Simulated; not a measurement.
# B₂ (triplet): from Hartree-Fock to the top rungs at distance B1–B2 = 2.897 Å, cc-pVTZ

How much of the correlation energy of B₂ (triplet) does each wave-function method recover here?

Program: an electronic-structure code, Gaussian basis. Level of theory: cc-pVTZ, core rule «outside noble gas», up to 2 orbitals frozen. These are calculated values, not measurements.

To be run: UHF; CCSD(T) on ROHF; CCSD(T) on UHF; BCCD(T) on ROHF; CISD; CCSDT(Q) on ROHF; CCSDT(Q) on UHF; CASSCF and MRCISD+Q, 4 electrons in 4 orbitals; CASSCF and NEVPT2, 4 electrons in 4 orbitals; CASSCF and MRCISD+Q, 6 electrons in 8 orbitals; CASSCF and NEVPT2, 6 electrons in 8 orbitals.

13 further runs of the same task are left out: 10 that didn't finish, 3 set aside as unsound or not needed.

### Step 1. The geometry

The geometry derives from a PBE0/def2-TZVP stationary point (not a proven minimum). One bond is set to the value named and the two fragments are kept rigid.

2 atoms, charge 0, spin multiplicity 3.

Atoms are counted from 1 here; the program's logs count them from 0.

No contacts short enough for the rule that draws bonds.

In the tables R marks a restricted open-shell determinant and U an unrestricted one; 'pair' is the active space of 4 electrons in 4 orbitals; 'valence' is the active space of 6 electrons in 8 orbitals; energies count from the table's Hartree-Fock row.

### Step 2. UHF

in.yaml

```yaml
crystal:
  periodic: [false, false, false]
  atoms:
    - {symbol: B, position_ang: [0.000000, 0.000000, 0.000000]}
    - {symbol: B, position_ang: [0.000000, 0.000000, 2.897000]}
basis:
  gaussian: {orbitals: cc-pVTZ}
magnetization: {spin_polarized: true, initial_magnetization: 2}
hamiltonian: {xc: hf}
output: {orbitals: {seedname: orbitals}}
```

Launch:

```bash
$ dft run in.yaml --threads 1 --pin off --events-out ev --progress --plain --max-ram 2393MiB
```

Log:

```text
Functional definition: HF
  name "HF"
  cite "Fock, Z. Phys. 61, 126 (1930) doi:10.1007/BF01340294"
  parent pbe
  exchange = exact_x
  correlation = 0
506 factors; their error is unknown
mean field evaluation 1: about -1333.9315 eV, gradient 4.2e0 eV
mean field evaluation 2: about -1334.2075 eV, gradient 2.0e0 eV
mean field evaluation 4: about -1334.3096 eV, gradient 4.4e-1 eV
mean field evaluation 8: about -1334.3298 eV, gradient 8.1e-2 eV
mean field evaluation 16: about -1334.3299 eV, gradient 4.1e-5 eV
mean field evaluation 32: about -1335.1863 eV, gradient 9.6e-6 eV
mean field evaluation 64: about -1335.1566 eV, gradient 1.0e-1 eV
mean field evaluation 96: about -1334.9699 eV, gradient 3.4e0 eV
mean field evaluation 128: about -1335.1730 eV, gradient 2.5e-1 eV
mean field evaluation 160: about -1334.9418 eV, gradient 1.8e-1 eV
mean field evaluation 192: about -1335.0888 eV, gradient 1.4e0 eV
mean field evaluation 224: about -1335.1466 eV, gradient 4.0e-5 eV
mean field evaluation 256: about -1334.3299 eV, gradient 1.2e-4 eV
mean field -1335.18630384 eV, -49.0671916442 hartree, gradient 8.7e-6 eV, S^2 2.044575; 10 other end points of the search recorded, 0 dependent functions left out
reference -1335.18630384 eV, -49.0671916442 hartree; 6, 4 occupied and 54, 56 virtual orbitals, 506 factors
Total energy: -1335.18630384 eV, -49.0671916442 hartree
```

Run time: 1.5 s. Hardware: 1 thread of Arm Neoverse V1, shared host.

From the report: ⟨S²⟩ of the determinant 2.045 (pure triplet: 2.00).

### Step 3. CCSD(T) on ROHF

in.yaml

```yaml
crystal:
  periodic: [false, false, false]
  atoms:
    - {symbol: B, position_ang: [0.000000, 0.000000, 0.000000]}
    - {symbol: B, position_ang: [0.000000, 0.000000, 2.897000]}
basis:
  gaussian: {orbitals: cc-pVTZ}
magnetization: {spin_polarized: false, initial_magnetization: 2}
correlation: {method: ccsd_t, electrons: outside_noble_gas}
```

Same command.

Log, cut to the lines that bear on the results:

```text
Functional definition: HF
  name "HF"
  cite "Fock, Z. Phys. 61, 126 (1930) doi:10.1007/BF01340294"
  parent pbe
[...]
352 factors; integrals over basis functions are off by at most 1.6e-3 eV
[...]
mean field -1334.96756226 eV, -49.0591530395 hartree, gradient 3.7e-9 eV, S^2 2.000000; 25 other end points of the search recorded, 0 dependent functions left out
[...]
determinant -1334.96756226 eV, -49.0591530395 hartree, with singles and doubles -1339.03349423 eV, -49.2085732835 hartree
determinant -1334.86086877 eV, -49.0552321260 hartree, with singles and doubles -1338.82756300 eV, -49.2010054502 hartree
determinant -1334.72594914 eV, -49.0502739211 hartree, with singles and doubles -1338.67549666 eV, -49.1954171155 hartree
determinant -1334.15515618 eV, -49.0292976668 hartree, with singles and doubles -1338.95561191 eV, -49.2057111609 hartree
[...]
determinant -1334.86086877 eV, -49.0552321260 hartree, with singles and doubles -1338.68980620 eV, -49.1959429815 hartree
determinant -1334.72594914 eV, -49.0502739211 hartree, with singles and doubles -1338.53702208 eV, -49.1903282686 hartree
determinant -1334.15515618 eV, -49.0292976668 hartree, with singles and doubles -1338.80559069 eV, -49.2001979828 hartree
2 core orbitals not correlated: weight in the atoms' cores, before any rotation towards them, 1.000 or more for the frozen orbitals, at most 0.000 for the correlated occupied ones
reference -1334.15515618 eV, -49.0292976668 hartree; 4, 2 occupied and 54, 56 virtual orbitals, 352 factors
second order -3.40443579 eV of doubles, -0.06216981 eV of singles
cycle   1  -3.85157248 eV  change   -8.9e-1 eV  update   1.1e-1
[...]
cycle  14  -4.65043524 eV  change   -4.7e-7 eV  update   9.7e-7
perturbative correction -0.33892275 eV, -0.0124551812 hartree
WARN: these amplitudes may be one of several solutions (largest doubles amplitude 0.27, level shift 3.11 eV)
Total energy: -1339.14451416 eV, -49.2126531907 hartree
```

Wall time 13 s (1 thread of Arm Neoverse V1, shared host).

From the report: correlation -4.9894 eV; T1 0.036; largest double amplitude 0.27. The report flags that the cluster equations may have other roots.

### Step 4. CCSD(T) on UHF

Edit in.yaml of step 3 so:

```diff
@@ -7,3 +7,3 @@
   gaussian: {orbitals: cc-pVTZ}
-magnetization: {spin_polarized: false, initial_magnetization: 2}
+magnetization: {spin_polarized: true, initial_magnetization: 2}
 correlation: {method: ccsd_t, electrons: outside_noble_gas}
```

The command is unchanged.

Log, cut to the lines that bear on the results:

```text
Functional definition: HF
  name "HF"
  cite "Fock, Z. Phys. 61, 126 (1930) doi:10.1007/BF01340294"
  parent pbe
[...]
352 factors; integrals over basis functions are off by at most 1.6e-3 eV
[...]
mean field -1335.18631176 eV, -49.0671919355 hartree, gradient 8.8e-8 eV, S^2 2.044574; 27 other end points of the search recorded, 0 dependent functions left out
determinant -1335.18631176 eV, -49.0671919355 hartree, with singles and doubles -1339.02036700 eV, -49.2080908666 hartree
determinant -1335.06883734 eV, -49.0628748300 hartree, with singles and doubles -1338.82204511 eV, -49.2008026717 hartree
determinant -1334.94495493 eV, -49.0583222354 hartree, with singles and doubles -1338.67029924 eV, -49.1952261137 hartree
determinant -1334.32994593 eV, -49.0357210714 hartree, with singles and doubles -1338.96564641 eV, -49.2060799221 hartree
[...]
determinant -1335.18631176 eV, -49.0671919355 hartree, with singles and doubles -1338.90728055 eV, -49.2039350162 hartree
determinant -1335.06883734 eV, -49.0628748300 hartree, with singles and doubles -1338.69629405 eV, -49.1961814055 hartree
determinant -1334.94495493 eV, -49.0583222354 hartree, with singles and doubles -1338.54474885 eV, -49.1906122220 hartree
determinant -1334.32994593 eV, -49.0357210714 hartree, with singles and doubles -1338.81351855 eV, -49.2004893262 hartree
2 core orbitals not correlated: weight in the atoms' cores, before any rotation towards them, 1.000 or more for the frozen orbitals, at most 0.000 for the correlated occupied ones
reference -1335.18631176 eV, -49.0671919355 hartree; 4, 2 occupied and 54, 56 virtual orbitals, 352 factors
second order -2.55095885 eV of doubles, -0.00000000 eV of singles
cycle   1  -3.72096809 eV  change    7.0e-7 eV  update   1.4e-6
perturbative correction -0.14457704 eV, -0.0053131084 hartree
Total energy: -1339.05185690 eV, -49.2092480990 hartree
```

It took 12 s on 1 thread of Arm Neoverse V1, shared host.

From the report: ⟨S²⟩ of the determinant 2.045 (pure triplet: 2.00); correlation -3.8655 eV; T1 0.049; largest double amplitude 0.12.

### Step 5. BCCD(T) on ROHF

in.yaml

```yaml
crystal:
  periodic: [false, false, false]
  atoms:
    - {symbol: B, position_ang: [0.000000, 0.000000, 0.000000]}
    - {symbol: B, position_ang: [0.000000, 0.000000, 2.897000]}
basis:
  gaussian: {orbitals: cc-pVTZ}
magnetization: {spin_polarized: false, initial_magnetization: 2}
correlation: {method: bccd_t, electrons: outside_noble_gas}
```

The command is unchanged.

Log, cut to the lines that bear on the results:

```text
Functional definition: HF
  name "HF"
  cite "Fock, Z. Phys. 61, 126 (1930) doi:10.1007/BF01340294"
  parent pbe
[...]
352 factors; integrals over basis functions are off by at most 1.6e-3 eV
[...]
mean field -1334.96756226 eV, -49.0591530395 hartree, gradient 3.7e-9 eV, S^2 2.000000; 25 other end points of the search recorded, 0 dependent functions left out
[...]
determinant -1334.96756226 eV, -49.0591530395 hartree, with singles and doubles -1339.03349423 eV, -49.2085732835 hartree
determinant -1334.86086877 eV, -49.0552321260 hartree, with singles and doubles -1338.82756300 eV, -49.2010054502 hartree
determinant -1334.72594914 eV, -49.0502739211 hartree, with singles and doubles -1338.67549666 eV, -49.1954171155 hartree
determinant -1334.15515618 eV, -49.0292976668 hartree, with singles and doubles -1338.95561191 eV, -49.2057111609 hartree
[...]
determinant -1334.86086877 eV, -49.0552321260 hartree, with singles and doubles -1338.68980620 eV, -49.1959429815 hartree
determinant -1334.72594914 eV, -49.0502739211 hartree, with singles and doubles -1338.53702208 eV, -49.1903282686 hartree
determinant -1334.15515618 eV, -49.0292976668 hartree, with singles and doubles -1338.80559069 eV, -49.2001979828 hartree
2 core orbitals not correlated: weight in the atoms' cores, before any rotation towards them, 1.000 or more for the frozen orbitals, at most 0.000 for the correlated occupied ones
reference -1334.15515618 eV, -49.0292976668 hartree; 4, 2 occupied and 54, 56 virtual orbitals, 352 factors
second order -3.40443579 eV of doubles, -0.06216981 eV of singles
cycle   1  -4.64993509 eV  change    5.0e-4 eV  update   7.5e-3
[...]
cycle  12  -4.63962154 eV  change    2.4e-7 eV  update   1.1e-6
perturbative correction -0.34436613 eV, -0.0126552220 hartree
WARN: the results are in doubt because among natural orbitals full CI differs from the method by -0.081 eV
Total energy: -1339.13914385 eV, -49.2124558354 hartree
In doubt: among natural orbitals full CI differs from the method by -0.081 eV
```

It took 14 s on 1 thread of Arm Neoverse V1, shared host.

From the report: correlation -4.9840 eV; largest double amplitude 0.27. The program marks this result as in doubt; its last lines say why.

### Step 6. CISD

Edit in.yaml of step 5 so:

```diff
@@ -8,2 +8,2 @@
 magnetization: {spin_polarized: false, initial_magnetization: 2}
-correlation: {method: bccd_t, electrons: outside_noble_gas}
+correlation: {active_space: {ras: {orbitals: [2, 2, 54], electrons: 6, max_holes: 2, max_particles: 2}, fixed_orbitals: true}}
```

Launched as before.

Log, cut to the lines that bear on the results:

```text
Functional definition: HF
  name "HF"
  cite "Fock, Z. Phys. 61, 126 (1930) doi:10.1007/BF01340294"
  parent pbe
[...]
352 factors; integrals over basis functions are off by at most 1.6e-3 eV
[...]
mean field -1334.96756226 eV, -49.0591530395 hartree, gradient 3.7e-9 eV, S^2 2.000000; 22 other end points of the search recorded, 0 dependent functions left out
reference -1334.96756226 eV, -49.0591530395 hartree; 6, 4 occupied and 54, 56 virtual orbitals, 352 factors
state -1338.66209688 eV, -49.1949246826 hartree
Total energy: -1338.66209688 eV, -49.1949246826 hartree
```

It took 3.1 s on 1 thread of Arm Neoverse V1, shared host.

From the report: 31,000 determinants.

### Step 7. CCSDT(Q) on ROHF

Edit in.yaml of step 6 so:

```diff
@@ -8,2 +8,2 @@
 magnetization: {spin_polarized: false, initial_magnetization: 2}
-correlation: {active_space: {ras: {orbitals: [2, 2, 54], electrons: 6, max_holes: 2, max_particles: 2}, fixed_orbitals: true}}
+correlation: {method: ccsdt_q, electrons: outside_noble_gas}
```

Same command.

Log, cut to the lines that bear on the results:

```text
Functional definition: HF
  name "HF"
  cite "Fock, Z. Phys. 61, 126 (1930) doi:10.1007/BF01340294"
  parent pbe
[...]
674 factors; integrals over basis functions are off by at most 2.1e-7 eV
[...]
mean field -1334.96756770 eV, -49.0591532395 hartree, gradient 1.3e-6 eV, S^2 2.000000; 25 other end points of the search recorded, 0 dependent functions left out
[...]
determinant -1334.96756770 eV, -49.0591532395 hartree, with singles and doubles -1339.03351595 eV, -49.2085740817 hartree
determinant -1334.86088037 eV, -49.0552325525 hartree, with singles and doubles -1338.82759405 eV, -49.2010065913 hartree
determinant -1334.72596179 eV, -49.0502743862 hartree, with singles and doubles -1338.67552790 eV, -49.1954182633 hartree
determinant -1334.15515901 eV, -49.0292977709 hartree, with singles and doubles -1338.95563662 eV, -49.2057120691 hartree
[...]
determinant -1334.86088037 eV, -49.0552325525 hartree, with singles and doubles -1338.68982783 eV, -49.1959437763 hartree
determinant -1334.72596179 eV, -49.0502743862 hartree, with singles and doubles -1338.53704398 eV, -49.1903290731 hartree
determinant -1334.15515901 eV, -49.0292977709 hartree, with singles and doubles -1338.80560215 eV, -49.2001984039 hartree
2 core orbitals not correlated: weight in the atoms' cores, before any rotation towards them, 1.000 or more for the frozen orbitals, at most 0.000 for the correlated occupied ones
reference -1334.15515901 eV, -49.0292977709 hartree; 4, 2 occupied and 54, 56 virtual orbitals, 674 factors
second order -3.40444992 eV of doubles, -0.06216981 eV of singles
cycle   1  -3.85158055 eV  change   -8.9e-1 eV  update   1.2e-1
[...]
cycle  24  -5.09569721 eV  change    9.8e-8 eV  update   1.9e-7
perturbative correction -0.02563079 eV, -0.0009419140 hartree
WARN: these amplitudes may be one of several solutions (largest doubles amplitude 0.36, level shift 3.11 eV)
Total energy: -1339.27648701 eV, -49.2175031033 hartree
```

Run time: 70 s. Hardware: 1 thread of Arm Neoverse V1, shared host; peak memory 0.47 GiB.

From the report: correlation -5.1213 eV; T1 0.039; largest double amplitude 0.36. The report flags that the cluster equations may have other roots.

[end of part 1 of 2]
